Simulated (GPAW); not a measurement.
# CH2F2 (difluoromethane) at BLYP-D4/real-space grid (scalar-relativistic datasets)

Wanted: a structure relaxation of CH2F2 (difluoromethane). Input form: an ASE script.

The results are computed with GPAW 26.7.0.

4 further runs of the same task are left out: 3 that didn't finish, 1 set aside as unsound or not needed.

## (1) Starting point

CH2F2 has 5 atoms, charge 0, and is taken as a singlet. As SMILES, `FCF`. Geometry: embedded from SMILES. The run starts from this shape.

Bond lengths: F1–C2 1.382 Å, C2–F3 1.382 Å, C2–H4 1.109 Å, C2–H5 1.109 Å. Angles: F1–C2–F3 109.5°, F1–C2–H4 109.5°, F1–C2–H5 109.5°, F3–C2–H4 109.5°, F3–C2–H5 109.5°, H4–C2–H5 109.5°.

## (2) A structure relaxation at BLYP-D4/real-space grid (scalar-relativistic datasets)

CH2F2.py

```python
from ase import Atoms
from ase.calculators.mixing import SumCalculator
from ase.io import write
from ase.optimize import LBFGS
from dftd4.ase import DFTD4
from gpaw import GPAW, setup_paths
from gpaw.atom.configurations import parameters
from gpaw.atom.generator import Generator
from gpaw.utilities.adjust_cell import adjust_cell
from rdkit import Chem
from rdkit.Chem import AllChem

# Structure
rd = Chem.AddHs(Chem.MolFromSmiles("FCF"))
AllChem.EmbedMolecule(rd, randomSeed=666)
AllChem.UFFOptimizeMolecule(rd)
atoms = Atoms([a.GetSymbol() for a in rd.GetAtoms()], positions=rd.GetConformer().GetPositions())
write("start.xyz", atoms)
adjust_cell(atoms, 3.5, h=0.22)

# Generate the setups first
for symbol in ["C", "F", "H"]:
    Generator(symbol, xcname="BLYP", scalarrel=True, nofiles=True, txt=None).run(**parameters[symbol])
setup_paths.insert(0, ".")

# Calculator
calculator = GPAW(mode="fd",
                  h=0.22,
                  xc="BLYP",
                  eigensolver="davidson",
                  maxiter=100,
                  txt="CH2F2.txt")
atoms.calc = SumCalculator([DFTD4(method="BLYP"), calculator])

opt = LBFGS(atoms, trajectory="CH2F2.traj")
converged = opt.run(fmax=0.02, steps=100)
print("Converged:", converged)
print(f"Final energy = {atoms.get_potential_energy():.5f} eV")
write("relaxed.xyz", atoms)
```

On the command line:

```
$ OMP_NUM_THREADS=1 python CH2F2.py
```

**Question.** What will come out? Wanted: energy as printed; dipole moment; HOMO energy; LUMO energy; HOMO–LUMO gap; dispersion energy.

Answer, from the run:

Level: BLYP-D4/real-space grid (scalar-relativistic datasets).

```
                                              quantity         value
energy as printed (from the program's reference atoms)   -24.5767 eV
                                         dipole moment        1.98 D
                                           HOMO energy      -8.25 eV
                                           LUMO energy      -0.08 eV
                                         HOMO–LUMO gap       8.18 eV
                                     dispersion energy  -8.41 kJ/mol
```

**Reading.** At the final geometry: Bond lengths: F1–C2 1.380 Å, C2–F3 1.379 Å, C2–H4 1.095 Å, C2–H5 1.095 Å. Angles: F1–C2–F3 108.1°, F1–C2–H4 108.3°, F1–C2–H5 108.8°, F3–C2–H4 109.5°, F3–C2–H5 108.4°, H4–C2–H5 113.6°. The optimisation took 32 steps and changed the energy by -0.124 eV. The measured dipole moment is 1.97 D (NIST CCCBDB); the computed value is 0.01 D (0.8 %) too high.

**Sources of the measured values.**

NIST CCCBDB quotes, for the gas: dipole moment 1.97 D.

The GPAW run behind this (5 atoms in its input) needed 7.8 min of wall time on one thread of Intel Xeon at 2.5 GHz (Skylake/Cascade Lake). The host was shared with other jobs.
